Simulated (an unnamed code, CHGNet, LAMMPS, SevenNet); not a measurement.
## fcc Ca, surface energy (computed: mean of the (100), (110) and (111) faces)

Reference value: 0.5 J/m² (measured, temperature not stated, estimated from liquid surface tension; average face; as tabulated in Galanakis et al. (2002), arXiv:cond-mat/0110236).

| level (code) | value (J/m²) | difference (%) |
|---|---|---|
| Lennard-Jones jacobson2022 (LAMMPS) | 0.78 | +56 |
| Morse jacobson2022 (LAMMPS) | 1.00 | +100 |
| CHGNet-r²SCAN | 0.34 | -32 |
| SevenNet-0 | 0.27 | -46 |
| LDA (unnamed code) | 0.58 | +16.0 |
| PBE (unnamed code) | 0.49 | -2.0 |
| r²SCAN (unnamed code) | 0.53 | +6.0 |

Once the reference is moved by up to 10.0 % (a margin picked here for doubts on the reference and the settings, and for temperature and zero-point motion) and values within 1.7 % count as equal, the nearest can be PBE (-2.0 %) or r²SCAN (+6.0 %). Farthest off among them: Morse jacobson2022 (+100 %).

Computed faces are unreconstructed. Each level is taken at its own relaxed cell. The unnamed code's density-functional and Hartree–Fock values are scalar-relativistic unless marked +SOC, with PAW data made under PBE.

Empirical potentials (Lennard-Jones jacobson2022, Morse jacobson2022) are fitted to chosen data: where that held the value shown, agreement is built in, and what lay outside the fit can be far off. Machine-learned potentials (CHGNet-r²SCAN, SevenNet-0) are trained on DFT data: a solid inside that data is no test of them.

Differences are worked out from the printed values.

The unnamed code is a quantum-chemistry and plane-wave program.
